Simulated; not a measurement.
Q: SnO₂ (rutile, space group No. 136) is relaxed with plane-wave PAW r²SCAN. What lattice parameters of the conventional cell result?

A: a = 4.760 Å, c = 3.201 Å.

Q: Give the free coordinates with the occupied sites.

A: In one choice of origin and axes:

| atom | site | symmetry | x | y | z |
|---|---|---|---|---|---|
| Sn | 2a | m.mm | 0.0000 | 0.0000 | 0.0000 |
| O | 4f | m.2m | 0.3059 | 0.3059 | 0.0000 |

Q: Is it a metal or does it have a gap at this level?

A: A gap of 1.77 eV, direct.

Measured, for comparison: a (Å) 4.737 [room temperature; as given in Zenji Hiroi, Progress in Solid State Chemistry (2015), arXiv:1503.02262] against 4.760; c (Å) 3.186 [room temperature; as given in Zenji Hiroi, Progress in Solid State Chemistry (2015), arXiv:1503.02262] against 3.201. The calculation is for a static lattice.

Space group P4_2/mnm (rutile). The cell was relaxed with r²SCAN under the symmetry of its start; of distortions, only those at the zone centre were tested. Scalar-relativistic: spin–orbit coupling is off unless named, which matters more the heavier the elements.

Potentials: the later of the program's two PAW sets.
